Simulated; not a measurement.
# CH3+ (singlet): from Hartree-Fock to the top rungs at distance C1–H4 = 0.885 Å, cc-pVDZ, part 2 of 2

Gaussian basis; cc-pVDZ, core rule «outside noble gas», up to 1 orbitals frozen.

## (9) CASSCF and NEVPT2, 2 electrons in 2 orbitals

The input, in.yaml:

```yaml
crystal:
  periodic: [false, false, false]
  atoms:
    - {symbol: C, position_ang: [-0.006826, -0.012178, 0.000039]}
    - {symbol: H, position_ang: [1.086326, 0.001719, -0.000195]}
    - {symbol: H, position_ang: [-0.565438, 0.927566, -0.002764]}
    - {symbol: H, position_ang: [-0.439547, -0.784170, 0.002496]}
basis:
  gaussian: {orbitals: cc-pVDZ}
total_charge: 1
correlation: {method: sc_nevpt2, electrons: outside_noble_gas, active_space: {window: {electrons: 2, orbitals: 2}}}
```

Command:

```
$ dft run in.yaml --threads 1 --pin off --events-out ev --progress --plain --max-ram 2393MiB
```

Output:

```text
Functional definition: HF
  name "HF"
  cite "Fock, Z. Phys. 61, 126 (1930) doi:10.1007/BF01340294"
  parent pbe
  exchange = exact_x
  correlation = 0
259 factors; integrals over basis functions are off by at most 9.5e-4 eV
mean field evaluation 1: about -1065.9568 eV, gradient 1.4e1 eV
mean field evaluation 2: about -1065.9557 eV, gradient 1.4e1 eV
mean field evaluation 4: about -1066.4525 eV, gradient 6.0e-1 eV
mean field evaluation 8: about -1066.4540 eV, gradient 6.8e-7 eV
mean field -1066.45396215 eV, -39.1914602404 hartree, gradient 1.5e-6 eV, S^2 0.000000; 0 other end points of the search recorded, 0 dependent functions left out
reference -1066.45396215 eV, -39.1914602404 hartree; 4, 4 occupied and 25, 25 virtual orbitals, 259 factors
state -1066.88171709 eV, -39.2071799446 hartree
state -1066.88171709 eV, -39.2071799446 hartree; corrected -1069.26540671 eV, -39.2947789224 hartree
Total energy: -1069.26540671 eV, -39.2947789224 hartree
```

Run time: 0.21 s. Hardware: 1 thread of Intel Xeon Platinum 8488C, shared host.

From the report: 4 determinants; active occupations 1.98, 0.02.

## (10) CASSCF and MRCISD+Q, 6 electrons in 7 orbitals

in.yaml: that of step 9 with these lines changed.

```diff
@@ -10,2 +10,2 @@
 total_charge: 1
-correlation: {method: sc_nevpt2, electrons: outside_noble_gas, active_space: {window: {electrons: 2, orbitals: 2}}}
+correlation: {method: fic_mrcisd_q, electrons: outside_noble_gas, active_space: {window: {electrons: 6, orbitals: 7}, shells: [{species: C, l: s, shell: 2}, {species: C, l: p, shell: 2}, {species: H, l: s, shell: 1}]}}
```

Launched as before.

Output (excerpt; [...] marks lines left out):

```text
Functional definition: HF
  name "HF"
  cite "Fock, Z. Phys. 61, 126 (1930) doi:10.1007/BF01340294"
  parent pbe
[...]
516 factors; integrals over basis functions are off by at most 2.1e-7 eV
[...]
mean field -1066.45396762 eV, -39.1914604414 hartree, gradient 1.5e-6 eV, S^2 0.000000; 0 other end points of the search recorded, 0 dependent functions left out
reference -1066.45396762 eV, -39.1914604414 hartree; 4, 4 occupied and 25, 25 virtual orbitals, 516 factors
state -1068.08606347 eV, -39.2514388578 hartree
contracted CI cycle   1: correlation 0.00000000 eV, 0.0000000000 hartree, residual 1.22e1 eV
contracted CI cycle   2: correlation -1.68511175 eV, -0.0619267147 hartree, residual 2.75e0 eV
contracted CI cycle   3: correlation -1.77079483 eV, -0.0650755096 hartree, residual 6.69e-1 eV
contracted CI cycle   4: correlation -1.77614615 eV, -0.0652721669 hartree, residual 1.97e-1 eV
contracted CI cycle   5: correlation -1.77656817 eV, -0.0652876759 hartree, residual 5.55e-2 eV
contracted CI cycle   6: correlation -1.77660124 eV, -0.0652888914 hartree, residual 1.47e-2 eV
contracted CI cycle   7: correlation -1.77660334 eV, -0.0652889684 hartree, residual 3.94e-3 eV
contracted CI cycle   8: correlation -1.77660351 eV, -0.0652889746 hartree, residual 1.09e-3 eV
state -1068.08606347 eV, -39.2514388578 hartree; corrected -1069.90620687 eV, -39.3183278940 hartree
Total energy: -1069.90620687 eV, -39.3183278940 hartree
Checks for a lower state left out: starts, orbital_swaps
```

Run time: 0.87 s. Hardware: 1 thread of Intel Xeon Platinum 8488C, shared host.

From the report: 321 determinants; active occupations 1.98, 1.98, 1.98, 0.02, 0.02, 0.01, 0.01.

## (11) CASSCF and MRCISD+Q(relaxed), 6 electrons in 7 orbitals

The input, in.yaml:

```yaml
crystal:
  periodic: [false, false, false]
  atoms:
    - {symbol: C, position_ang: [-0.006826, -0.012178, 0.000039]}
    - {symbol: H, position_ang: [1.086326, 0.001719, -0.000195]}
    - {symbol: H, position_ang: [-0.565438, 0.927566, -0.002764]}
    - {symbol: H, position_ang: [-0.439547, -0.784170, 0.002496]}
basis:
  gaussian: {orbitals: cc-pVDZ}
total_charge: 1
correlation: {method: fic_mrcisd_q_relaxed, electrons: outside_noble_gas, active_space: {window: {electrons: 6, orbitals: 7}, shells: [{species: C, l: s, shell: 2}, {species: C, l: p, shell: 2}, {species: H, l: s, shell: 1}]}}
```

The command is unchanged.

Output (excerpt; [...] marks lines left out):

```text
Functional definition: HF
  name "HF"
  cite "Fock, Z. Phys. 61, 126 (1930) doi:10.1007/BF01340294"
  parent pbe
[...]
516 factors; integrals over basis functions are off by at most 2.1e-7 eV
[...]
mean field -1066.45396762 eV, -39.1914604414 hartree, gradient 1.5e-6 eV, S^2 0.000000; 0 other end points of the search recorded, 0 dependent functions left out
reference -1066.45396762 eV, -39.1914604414 hartree; 4, 4 occupied and 25, 25 virtual orbitals, 516 factors
state -1068.08606347 eV, -39.2514388578 hartree
contracted CI cycle   1: correlation 0.00000000 eV, 0.0000000000 hartree, residual 1.22e1 eV
contracted CI cycle   2: correlation -1.68511175 eV, -0.0619267147 hartree, residual 2.93e0 eV
contracted CI cycle   3: correlation -1.78380888 eV, -0.0655537672 hartree, residual 1.06e0 eV
contracted CI cycle   4: correlation -1.79766569 eV, -0.0660629957 hartree, residual 5.27e-1 eV
contracted CI cycle   5: correlation -1.80118438 eV, -0.0661923052 hartree, residual 2.50e-1 eV
contracted CI cycle   6: correlation -1.80190624 eV, -0.0662188331 hartree, residual 9.86e-2 eV
contracted CI cycle   7: correlation -1.80201957 eV, -0.0662229979 hartree, residual 3.60e-2 eV
contracted CI cycle   8: correlation -1.80203569 eV, -0.0662235901 hartree, residual 1.65e-2 eV
contracted CI cycle   9: correlation -1.80204003 eV, -0.0662237497 hartree, residual 8.30e-3 eV
contracted CI cycle  10: correlation -1.80204089 eV, -0.0662237812 hartree, residual 3.17e-3 eV
contracted CI cycle  11: correlation -1.80204100 eV, -0.0662237851 hartree, residual 1.08e-3 eV
state -1068.08606347 eV, -39.2514388578 hartree; corrected -1069.93424954 eV, -39.3193584432 hartree
Total energy: -1069.93424954 eV, -39.3193584432 hartree
Checks for a lower state left out: starts, orbital_swaps
```

Wall time 1.1 s (1 thread of Intel Xeon Platinum 8488C, shared host).

From the report: 321 determinants; active occupations 1.98, 1.98, 1.98, 0.02, 0.02, 0.01, 0.01.

## (12) CASSCF and NEVPT2, 6 electrons in 7 orbitals

The input, in.yaml:

```yaml
crystal:
  periodic: [false, false, false]
  atoms:
    - {symbol: C, position_ang: [-0.006826, -0.012178, 0.000039]}
    - {symbol: H, position_ang: [1.086326, 0.001719, -0.000195]}
    - {symbol: H, position_ang: [-0.565438, 0.927566, -0.002764]}
    - {symbol: H, position_ang: [-0.439547, -0.784170, 0.002496]}
basis:
  gaussian: {orbitals: cc-pVDZ}
total_charge: 1
correlation: {method: sc_nevpt2, electrons: outside_noble_gas, active_space: {window: {electrons: 6, orbitals: 7}, shells: [{species: C, l: s, shell: 2}, {species: C, l: p, shell: 2}, {species: H, l: s, shell: 1}]}}
```

Launched as before.

Output:

```text
Functional definition: HF
  name "HF"
  cite "Fock, Z. Phys. 61, 126 (1930) doi:10.1007/BF01340294"
  parent pbe
  exchange = exact_x
  correlation = 0
516 factors; integrals over basis functions are off by at most 2.1e-7 eV
mean field evaluation 1: about -1065.9568 eV, gradient 1.4e1 eV
mean field evaluation 2: about -1065.9557 eV, gradient 1.4e1 eV
mean field evaluation 4: about -1066.4526 eV, gradient 6.0e-1 eV
mean field evaluation 8: about -1066.4540 eV, gradient 6.7e-7 eV
mean field -1066.45396762 eV, -39.1914604414 hartree, gradient 1.5e-6 eV, S^2 0.000000; 0 other end points of the search recorded, 0 dependent functions left out
reference -1066.45396762 eV, -39.1914604414 hartree; 4, 4 occupied and 25, 25 virtual orbitals, 516 factors
state -1068.08606347 eV, -39.2514388578 hartree
state -1068.08606347 eV, -39.2514388578 hartree; corrected -1069.37080507 eV, -39.2986522409 hartree
Total energy: -1069.37080507 eV, -39.2986522409 hartree
Checks for a lower state left out: starts, orbital_swaps
```

Wall time 0.42 s (1 thread of Intel Xeon Platinum 8488C, shared host).

From the report: 321 determinants; active occupations 1.98, 1.98, 1.98, 0.02, 0.02, 0.01, 0.01.

## (13) Full CI

in.yaml: that of step 12 with these lines changed.

```diff
@@ -10,2 +10,2 @@
 total_charge: 1
-correlation: {method: sc_nevpt2, electrons: outside_noble_gas, active_space: {window: {electrons: 6, orbitals: 7}, shells: [{species: C, l: s, shell: 2}, {species: C, l: p, shell: 2}, {species: H, l: s, shell: 1}]}}
+correlation: {method: fci, electrons: outside_noble_gas}
```

The command is unchanged.

Output:

```text
Functional definition: HF
  name "HF"
  cite "Fock, Z. Phys. 61, 126 (1930) doi:10.1007/BF01340294"
  parent pbe
  exchange = exact_x
  correlation = 0
516 factors; integrals over basis functions are off by at most 2.1e-7 eV
mean field evaluation 1: about -1065.9568 eV, gradient 1.4e1 eV
mean field evaluation 2: about -1065.9557 eV, gradient 1.4e1 eV
mean field evaluation 4: about -1066.4526 eV, gradient 6.0e-1 eV
mean field evaluation 8: about -1066.4540 eV, gradient 6.7e-7 eV
mean field -1066.45396762 eV, -39.1914604414 hartree, gradient 1.5e-6 eV, S^2 0.000000; 0 other end points of the search recorded, 0 dependent functions left out
1 core orbitals not correlated: weight in the atoms' cores, before any rotation towards them, 1.000 or more for the frozen orbitals, at most 0.000 for the correlated occupied ones
reference -1066.45396762 eV, -39.1914604414 hartree; 3, 3 occupied and 25, 25 virtual orbitals, 516 factors
state -1069.92212674 eV, -39.3189129384 hartree
Total energy: -1069.92212674 eV, -39.3189129384 hartree
```

It took 6.5 s on 1 thread of Intel Xeon Platinum 8488C, shared host; peak memory 0.32 GiB.

From the report: 2,701,046 determinants, symmetry A1.

## (14) Natural occupations

Natural occupations of the FCI state about the gap (report; correlated orbitals 1 to 10): 1.971, 1.964, 1.961, 0.020, 0.019, 0.018, 0.011, 0.007, 0.007, 0.006. The count of effectively unpaired electrons, Σ n²(2 − n)², is 0.02; a single determinant of this spin has 0.

## (15) The ladder

The yardstick is full CI for this spin, exact in this basis with these frozen cores. Rows without a time come out of other runs: HF, MP2 and CCSD of CCSD(T), CCSDT of CCSDT(Q), CASSCF and MRCISD of the multireference runs. The times of RCCSD(T) include forces.

Differences are taken before rounding.

| method | energy from the lowest RHF (kcal/mol) | from FCI (kcal/mol) | time |
| --- | --- | --- | --- |
| RHF | 0.00 | +79.98 |  |
| RMP2 | -64.38 | +15.60 |  |
| CISD | -76.71 | +3.27 | 0.42 s |
| RCCSD | -78.72 | +1.25 |  |
| RCCSD(T) | -79.75 | +0.23 | 0.24 s |
| BCCD(T) | -79.75 | +0.23 | 0.21 s |
| RCCSDT | -79.94 | +0.04 |  |
| RCCSDT(Q) | -79.97 | +0.01 | 0.57 s |
| RCCSDTQ | -79.98 | 0.00 | 6 s |
| CASSCF pair | -9.86 | +70.11 |  |
| NEVPT2 pair | -64.83 | +15.14 | 0.21 s |
| MRCISD pair | -77.40 | +2.58 |  |
| MRCISD+Q pair | -80.22 | -0.25 | 0.33 s |
| CASSCF valence | -37.64 | +42.34 |  |
| NEVPT2 valence | -67.26 | +12.71 | 0.42 s |
| MRCISD valence | -78.61 | +1.37 |  |
| MRCISD+Q valence | -79.61 | +0.37 | 0.87 s |
| MRCISD+Q(relaxed) valence | -80.26 | -0.28 | 1.1 s |
| FCI | -79.98 | 0 | 6.5 s |

Among the levels timed on like hardware and quicker than the yardstick, those that no quicker one beats, quickest first: BCCD(T) (0.21 s, +0.23 kcal/mol); RCCSD(T) (0.24 s, +0.23 kcal/mol); RCCSDT(Q) (0.57 s, +0.01 kcal/mol); RCCSDTQ (6 s, 0.00 kcal/mol). Runs this short are mostly start-up, so their order is noise.

## (16) Outcome

The summary covers parts 1 to 2.

| quantity | value |
| --- | --- |
| FCI below the RHF energy | -3.4682 eV |
| RMP2 from FCI | +15.60 kcal/mol |
| RCCSD from FCI | +1.25 kcal/mol |
| RCCSD(T) from FCI | +0.23 kcal/mol |
| RCCSDT(Q) from FCI | +0.01 kcal/mol |
| NEVPT2 pair from FCI | +15.14 kcal/mol |
| MRCISD+Q pair from FCI | -0.25 kcal/mol |
| NEVPT2 valence from FCI | +12.71 kcal/mol |
| levels within 1 kcal/mol (43 meV) | RCCSD(T), BCCD(T), RCCSDT, RCCSDT(Q), RCCSDTQ, MRCISD+Q pair, MRCISD+Q valence, MRCISD+Q(relaxed) valence |
| T1 diagnostic | 0.004 |
| effectively unpaired electrons | 0.02 |

**Reading.** RCCSD(T) lands +0.23 kcal/mol from the yardstick (0.3 % of the correlation energy). MRCISD+Q pair, MRCISD+Q(relaxed) valence fall below full CI: the +Q correction isn't variational, and the cores differ from full CI's. One determinant dominates. Of the multireference levels listed MRCISD+Q pair comes nearest in total energy (-0.25 kcal/mol), which doesn't show that its space is the better one. These misses are within one basis, not against nature.
